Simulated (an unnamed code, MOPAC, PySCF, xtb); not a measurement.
The molecule H$_{2}$, closed-shell singlet (the spin of the measured ground state).

Seven points along R, fitted to fifth degree in 1/R; most abundant isotopes. In def2 and cc sets the state is the lowest found near the PBE0 minimum, followed along R. The singlet is held restricted. HF and MP2 rows in def2 and cc sets belong to the determinant that coupled cluster picked by its CCSD energy.

Programs: unnamed code (Gaussian orbitals); MOPAC for PM6, PM7 (differences of heats of formation); PySCF for 6-31G* rows, STO-3G rows; xtb for the GFN methods. Values without a source in brackets are computed.

| level | r_e (Å) | ω_e (cm⁻¹) | B_e (cm⁻¹) | ω_e x_e (cm⁻¹) | D_e (eV) |
|---|---|---|---|---|---|
| PM6 | 0.764 | 5322 | 57.4 | 81 | - |
| PM7 | 0.760 | 5578 | 58.0 | 97 | - |
| GFN2-xTB | 0.777 | 3753 | 55.5 | 44 | - |
| HF/STO-3G | 0.712 | 5481 | 65.9 | 100 | - |
| HF/aug-cc-pVTZ | 0.734 | 4585 | 62.0 | 110 | - |
| HF/aug-cc-pVQZ | 0.734 | 4582 | 62.1 | 110 | - |
| HF/def2-QZVPP | 0.734 | 4584 | 62.2 | 110 | - |
| SVWN5/def2-TZVPP | 0.766 | 4183 | 57.0 | 110 | 4.91 |
| PBE/def2-TZVPP | 0.751 | 4317 | 59.3 | 120 | 4.54 |
| BP86/6-31G* | 0.751 | 4339 | 59.3 | 120 | - |
| r2SCAN/def2-TZVPP | 0.742 | 4430 | 60.7 | 120 | 4.66 |
| B97M-V/def2-TZVPP | 0.735 | 4466 | 62.0 | 130 | 4.68 |
| B3LYP/6-31G* | 0.743 | 4453 | 60.6 | 120 | - |
| B3LYP/def2-TZVPP | 0.743 | 4420 | 60.6 | 120 | 4.78 |
| wB97M-V/def2-TZVPP | 0.740 | 4452 | 61.0 | 120 | 4.71 |
| B2PLYP/def2-TZVPP | 0.740 | 4468 | 61.1 | 120 | 4.70 |
| MP2/6-31G* | 0.738 | 4534 | 61.5 | 130 | - |
| MP2/def2-TZVPP | 0.737 | 4526 | 61.6 | 110 | - |
| MP2/aug-cc-pVQZ | 0.736 | 4515 | 61.7 | 110 | - |
| MP2/def2-QZVPP | 0.736 | 4517 | 61.8 | 110 | - |
| MP2/aug-cc-pV5Z | 0.736 | 4518 | 61.8 | 110 | - |
| SCS-MP2/aug-cc-pVQZ | 0.737 | 4501 | 61.6 | 110 | - |
| CCSD/aug-cc-pVQZ | 0.742 | 4400 | 60.8 | 120 | 4.73 |
| CCSD/def2-QZVPP | 0.742 | 4401 | 60.8 | 120 | 4.73 |
| CCSD/aug-cc-pV5Z | 0.742 | 4403 | 60.8 | 120 | 4.74 |
| CCSD(T)/aug-cc-pVTZ | 0.743 | 4401 | 60.6 | 130 | 4.71 |
| CCSD(T)/def2-TZVPP | 0.743 | 4409 | 60.7 | 120 | 4.70 |
| CCSD(T)/def2-QZVPP | 0.742 | 4401 | 60.8 | 120 | 4.73 |
| CCSD(T)/aug-cc-pV5Z | 0.742 | 4403 | 60.8 | 120 | 4.74 |
| CCSD(T)/CBS(aug-cc-pVQZ, aug-cc-pV5Z) | 0.741 | 4406 | 60.9 | 120 | 4.75 |

D_e counts from each atom's lowest state at the same level, without counterpoise or zero-point energy.

CBS(a, b) extrapolates the correlation energy as X⁻³ and adds the Hartree–Fock energy of set b. Rows in 6-31G*, STO-3G carry no dispersion term and start afresh at each structure (6-31G* with six Cartesian d functions). The state that PM6, PM7 reach isn't checked; PM7 holds dispersion and hydrogen-bond terms.

Measured for the ground state: r_e 0.741 Å [NIST CCCBDB]. ω_e 4401.2 cm-1, ω_e x_e 121.34 cm-1, B_e 60.853 cm-1, α_e 3.0622 cm-1 [Irikura, J. Phys. Chem. Ref. Data 36, 389 (2007)]. D_0 4.477 eV [from 0 K enthalpies of formation in NIST CCCBDB].

The unnamed code is a first-principles code.
